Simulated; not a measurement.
Results of HSE06 (PAW) for chalcopyrite AgAlS₂.

Settings: plane-wave cutoff 460 eV, 6×6×6 k mesh, Fermi–Dirac smearing 0.01 eV, no spin polarisation, scalar-relativistic PAW data made under PBE.

Cell (relaxed at this level):

AgAlS₂ is taken in the tetragonal space group I-42d (No. 122), the chalcopyrite structure, Pearson symbol tI16. Conventional cell: a = 5.7392 Å, b = 5.7392 Å, c = 10.3916 Å, α = 90.00°, β = 90.00°, γ = 90.00°. Al on 4b is coordinated by 4 S at 2.260 Å (tetrahedral). Ag on 4a is surrounded by 4 S at 2.577 Å (tetrahedral). S on 8d sees 2 Al at 2.260 Å and 2 Ag at 2.577 Å (tetrahedral). (Neighbours: up to the widest gap in distance over summed covalent radii, below 1.35, at either atom; cation-cation and far metal-metal contacts left out.)
(The calculation used a cell of 8 atoms; values per cell refer to that cell.)

Problem. Predict the band gap and smallest direct gap on the k points sampled.

Solution. 
- band gap: 3.14 eV
- smallest direct gap on the k points sampled: 3.16 eV

Measured, for comparison: band gap 3.6 eV (temperature not stated, not corrected to a static lattice, direct or pseudo-direct at Γ; as tabulated in Ghosh et al. (2024), arXiv:2401.16805).

Spin–orbit coupling is not included.

Static lattice: no zero-point or thermal effects.
